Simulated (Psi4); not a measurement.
# SO2 (sulfur dioxide) at revPBE/def2-TZVPP

What is the energy change on altering one bond length of SO2 (sulfur dioxide) at revPBE/def2-TZVPP? 

Program for the calculation: Psi4 1.11.

4 further runs of the same task are left out: 4 that didn't finish.

**The experiment to reproduce.**

From NIST CCCBDB, for the gas: dipole moment 1.63 D.

The results are compared with them further down.

## 1. The molecule

The species is SO2 (3 atoms), meant as a singlet with charge 0. SMILES: `O=S=O`. The coordinates come from a PBE0-D4/def2-TZVP relaxation.

Bond lengths: O1–S2 1.431 Å, S2–O3 1.431 Å. Angles: O1–S2–O3 118.9°.

## 2. Energy and gradient at revPBE/def2-TZVPP

Input file o2s.json:

```json
{
  "schema_name": "qcschema_input",
  "schema_version": 1,
  "molecule": {
    "schema_name": "qcschema_molecule",
    "schema_version": 2,
    "symbols": ["O", "S", "O"],
    "geometry": [-1.84138693, 1.2205741, -0.86834805, 0.50931899, 0.67535032, 0.35298194, 1.33206795, -1.89592443, 0.51536611],
    "molecular_charge": 0,
    "molecular_multiplicity": 1,
    "fix_symmetry": "c1",
    "fix_com": true,
    "fix_orientation": true
  },
  "driver": "gradient",
  "model": {
    "method": "revpbe",
    "basis": "def2-TZVPP"
  },
  "keywords": {
    "puream": true,
    "e_convergence": 1e-09,
    "d_convergence": 1e-08,
    "scf_type": "pk",
    "dft_radial_points": 99,
    "dft_spherical_points": 590,
    "scf_properties": ["MAYER_INDICES", "QUADRUPOLE", "MULLIKEN_CHARGES"]
  }
}
```

On the command line:

```
psi4 --qcschema o2s.json -n 1 --memory 2200MB
```

stdout, cut to the lines that bear on the results:

```text
[...]
  Running in c1 symmetry.
[...]
  Nuclear repulsion =  108.393821819493866
[...]
  Multiplicity = 1
[...]
  Nalpha       = 16
  Nbeta        = 16
[...]
    Number of basis functions: 104
[...]
   @RKS iter   1:  -548.30057060404999    3.06185e-01   9.05455e-03 DIIS/ADIIS
[...]
   @RKS iter  11:  -548.60014894299525   -3.18323e-12   4.56479e-09 DIIS
[...]
    Orbital Energies [Eh]
    ---------------------
    Doubly Occupied:
       1A    -88.218714     2A    -18.814429     3A    -18.814410
       4A     -7.816405     5A     -5.832627     6A     -5.830185
       7A     -5.825680     8A     -1.058628     9A     -0.968482
      10A     -0.571813    11A     -0.449054    12A     -0.438668
      13A     -0.437700    14A     -0.339113    15A     -0.313886
      16A     -0.287824
[...]
  @RKS Final Energy:  -548.60014894299525
   => Energetics <=
    Nuclear Repulsion Energy =            108.3938218194938656
    One-Electron Energy =                -971.3603638374190723
    Two-Electron Energy =                 357.1635584942015953
    DFT Exchange-Correlation Energy =     -42.7971654192716429
    Empirical Dispersion Energy =           0.0000000000000000
    VV10 Nonlocal Energy =                  0.0000000000000000
    Total Energy =                       -548.6001489429952471
[...]
 Multipole Moments:
 ------------------------------------------------------------------------------------
     Multipole            Electronic (a.u.)      Nuclear  (a.u.)        Total (a.u.)
 ------------------------------------------------------------------------------------
 L = 1.  Multiply by 2.5417464519 to convert [e a0] to [Debye]
 Dipole X            :         -3.7436763            4.0745520            0.3308757
 Dipole Y            :         -4.9640649            5.4028025            0.4387376
 Dipole Z            :         -2.5945432            2.8238555            0.2293123
 Magnitude           :                                                    0.5954440
 L = 2.  Multiply by 1.3450342976 to convert [e a0^2] to [Debye ang]
 Quadrupole XX       :        -63.1486465           45.4713801          -17.6772664
 Quadrupole XY       :         34.1726612          -32.6808950            1.4917662
[...]
  Mulliken Charges: (a.u.)
   Center  Symbol    Alpha    Beta     Spin     Total
       1     O     4.14063  4.14063  0.00000 -0.28126
       2     S     7.71874  7.71874  0.00000  0.56253
       3     O     4.14063  4.14063  0.00000 -0.28127
   Total alpha = 16.00000, Total beta = 16.00000, Total charge =  0.00000
  Mayer Bond Indices:
[...]
  -Total Gradient:
     Atom            X                  Y                   Z
    ------   -----------------  -----------------  -----------------
       1        0.032105993094    -0.008956825119     0.016512786272
       2       -0.019545662177    -0.025916557904    -0.013545982052
       3       -0.012545555838     0.034892974647    -0.002956564389
[...]
```

The result, in JSON:

```text
{
 "driver": "gradient",
 "model": {
  "method": "revpbe",
  "basis": "def2-TZVPP"
 },
 "success": true,
 "return_result": [0.03210599309388912, -0.00895682511889545, 0.01651278627167141, -0.01954566217719328, -0.02591655790416153, -0.013545982051740818, -0.012545555838169853, 0.03489297464733765, -0.0029565643885933433],
 "properties": {
  "calcinfo_nbasis": 104,
  "calcinfo_nmo": 104,
  "calcinfo_nalpha": 16,
  "calcinfo_nbeta": 16,
  "calcinfo_natom": 3,
  "nuclear_repulsion_energy": 108.39382181949387,
  "return_energy": -548.6001489429952,
  "return_gradient": [0.03210599309388912, -0.00895682511889545, 0.01651278627167141, -0.01954566217719328, -0.02591655790416153, -0.013545982051740818, -0.012545555838169853, 0.03489297464733765, -0.0029565643885933433],
  "scf_one_electron_energy": -971.3603638374191,
  "scf_two_electron_energy": 357.1635584942016,
  "scf_xc_energy": -42.79716541927164,
  "scf_dipole_moment": [0.3308756709220786, 0.43873762599726973, 0.22931234710058135],
  "scf_total_energy": -548.6001489429952,
  "scf_total_gradient": [0.03210599309388912, -0.00895682511889545, 0.01651278627167141, -0.01954566217719328, -0.02591655790416153, -0.013545982051740818, -0.012545555838169853, 0.03489297464733765, -0.0029565643885933433],
  "scf_iterations": 11
 }
}
```

Run time: 37 s. Hardware: 1 thread of Intel Xeon at 2.50GHz (Skylake/Cascade Lake), shared host; peak memory 0.85 GiB.

## 3. The distorted shape: a single-point energy at revPBE/def2-TZVPP

Input file run.py:

```python
import psi4

psi4.set_memory(2200000000)
psi4.set_num_threads(1)
psi4.set_output_file('output.dat', False)

molecule = psi4.geometry("""
0 1
O
S 1 3.1486
O 2 1.431201 1 118.89287
symmetry c1
no_reorient
no_com
""")

psi4.set_options({
    'puream': True,
    'e_convergence': 1e-09,
    'd_convergence': 1e-06,
    'scf_type': 'pk',
    'dft_radial_points': 99,
    'dft_spherical_points': 590,
    'level_shift': 0.3,
    'level_shift_cutoff': 1e-09,
    'maxiter': 150,
})

energy_value, wavefunction = psi4.energy('revpbe/def2-TZVPP', return_wfn=True)
psi4.oeprop(wavefunction, 'WIBERG_LOWDIN_INDICES', 'LOWDIN_CHARGES', 'DIPOLE')
print(f'revpbe/def2-TZVPP energy: {energy_value:.10f} Eh')
```

On the command line:

```
python run.py
```

output.dat, cut to the lines that bear on the results:

```text
[...]
  Running in c1 symmetry.
[...]
  Nuclear repulsion =   77.224075585621904
[...]
  Multiplicity = 1
[...]
  Nalpha       = 16
  Nbeta        = 16
[...]
    Number of basis functions: 104
[...]
   @RKS iter   1:  -546.85616500483980    1.05275e+00   1.36302e-02 ADIIS/DIIS/SHIFT
[...]
   @RKS iter 128:  -548.33603744790241   -9.72022e-11   4.39993e-07 DIIS/SHIFT
[...]
    Orbital Energies [Eh]
    ---------------------
    Doubly Occupied:
       1A    -88.226421     2A    -18.888639     3A    -18.795044
       4A     -7.832385     5A     -5.846212     6A     -5.844490
       7A     -5.843858     8A     -1.074768     9A     -0.781265
      10A     -0.647145    11A     -0.456108    12A     -0.453828
      13A     -0.451962    14A     -0.257929    15A     -0.246625
      16A     -0.218713
[...]
  @RKS Final Energy:  -548.33603744790241
   => Energetics <=
    Nuclear Repulsion Energy =             77.2240755856219039
    One-Electron Energy =                -908.9956977439414914
    Two-Electron Energy =                 325.9136439826502283
    DFT Exchange-Correlation Energy =     -42.4780592722330255
    Empirical Dispersion Energy =           0.0000000000000000
    VV10 Nonlocal Energy =                  0.0000000000000000
    Total Energy =                       -548.3360374479024131
[...]
 Multipole Moments:
 ------------------------------------------------------------------------------------
     Multipole            Electronic (a.u.)      Nuclear  (a.u.)        Total (a.u.)
 ------------------------------------------------------------------------------------
 L = 1.  Multiply by 2.5417464519 to convert [e a0] to [Debye]
 Dipole X            :         -0.3174100           -0.0052594           -0.3226693
 Dipole Y            :         -1.5463408           -0.0103129           -1.5566537
 Dipole Z            :          0.0000011            0.0000000            0.0000011
 Magnitude           :                                                    1.5897441
[...]
```

On the terminal:

```text
revpbe/def2-TZVPP energy: -548.3360374479 Eh
```

Run time: 1.7 min. Hardware: 1 thread of Intel Xeon at 2.50GHz (Skylake/Cascade Lake), shared host; peak memory 0.78 GiB.

## 4. Summary of results

At revPBE/def2-TZVPP:

```
                                                         quantity          value
                                        first shape: total energy  -548.60015 Eh
                                       first shape: dipole moment         1.51 D
                                         first shape: HOMO energy       -7.83 eV
                                         first shape: LUMO energy       -4.17 eV
                                       first shape: HOMO–LUMO gap        3.66 eV
                            first shape: largest force on an atom     1.913 eV/Å
                                    distorted shape: total energy  -548.33604 Eh
                                   distorted shape: dipole moment         4.04 D
                                     distorted shape: HOMO energy       -5.95 eV
energy change with the O1–S2 bond stretched from 1.431 to 3.149 Å       7.187 eV
```

In words: One bond (distorted shape) is far stretched, which a spin-restricted single reference describes badly; a broken-symmetry solution may lie lower. With the O1–S2 bond stretched from 1.431 to 3.149 Å the energy rises by 7.19 eV (693 kJ/mol). The first shape isn't relaxed at this level, so the change isn't measured from a minimum. A restricted reference can't describe the breaking bond well at this length. The largest force (first shape) is 1.91 eV/Å: the shape isn't a stationary point for this species at this level. Mulliken charges (first shape) run from -0.28 on O3 to +0.56 on S2. Experiment gives 1.63 D for the dipole moment (NIST CCCBDB), so the computed value is 0.12 D (7 %) too low.
